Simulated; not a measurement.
**Computed properties of RuO$_{2}$**

RuO₂:
```cif
data_O4Ru2
_chemical_formula_sum 'Ru2 O4'
_space_group_name_H-M_alt 'P42/mnm'
_space_group_IT_number 136
_space_group_name_Hall '-P 4n 2n'
_cell_length_a 4.42571
_cell_length_b 4.42571
_cell_length_c 3.07422
_cell_angle_alpha 90.000
_cell_angle_beta 90.000
_cell_angle_gamma 90.000
loop_
_atom_site_label
_atom_site_type_symbol
_atom_site_symmetry_multiplicity
_atom_site_Wyckoff_symbol
_atom_site_fract_x
_atom_site_fract_y
_atom_site_fract_z
_atom_site_occupancy
Ru1 Ru 2 a 0.00000 0.00000 0.00000 1
O1 O 4 f 0.30640 0.30640 0.00000 1
```

Space group P4_2/mnm (No. 136), rutile; conventional cell a = b = 4.4257 Å, c = 3.0742 Å, α = β = γ = 90.00°.

Method: LDA in a plane-wave PAW code. The cell and atoms are relaxed at this level. Other levels are named where they apply.

### Cell and energy

| Property | Value |
|---|---|
| Volume per atom | 10.04 Å³ |
| Density | 7.34 g/cm³ |
| Formation energy from the elements (no fitted shifts) | -1.20 eV/atom |

### Electronic structure

| Item | Value |
|---|---|
| Electronic character | metallic (no gap) |
| Density of states at the Fermi level | 0.57 states/eV per atom (mean over ±0.08 eV) |

### Mechanics

| Item | Result |
|---|---|
| Bulk modulus (Birch–Murnaghan fit) | 299 GPa |
| Pressure derivative B′ | 4.6 |

### Phonons

| Property | Value |
|---|---|
| Highest zone-centre frequency | 736 cm^-1 |
| Zone-centre stability | no imaginary mode at Γ |

Measured values beside these (the calculation is for a static lattice, so differences also hold thermal and zero-point effects unless the basis says static lattice):

```tsv
quantity	measured	LDA	basis and source
a (Å)	4.497	4.426	room temperature; as given in Zenji Hiroi, Progress in Solid State Chemistry (2015), arXiv:1503.02262
c (Å)	3.105	3.074	room temperature; as given in Zenji Hiroi, Progress in Solid State Chemistry (2015), arXiv:1503.02262
B₀ (GPa)	270	299	room temperature; as given in YANLING LI, ZHI ZENG, International Journal of Modern Physics C (2008), arXiv:0807.3251
ΔH_f (eV/atom)	-1.05	-1.20	room temperature; 298 K; as given in arXiv:1811.08952
```

The LDA relaxation kept the symmetry of its start. No spin polarisation was allowed. As this level gives no gap, phonon frequencies hold no LO–TO term and depend on the k-mesh and smearing (Fermi–Dirac, 0.1 eV here). The references are the lowest solids computed at this level, not always the standard phases (solids in place of the gases). Scalar-relativistic: spin–orbit coupling is off unless named, which matters more the heavier the elements.

Potentials: the later of the program's two PAW sets.
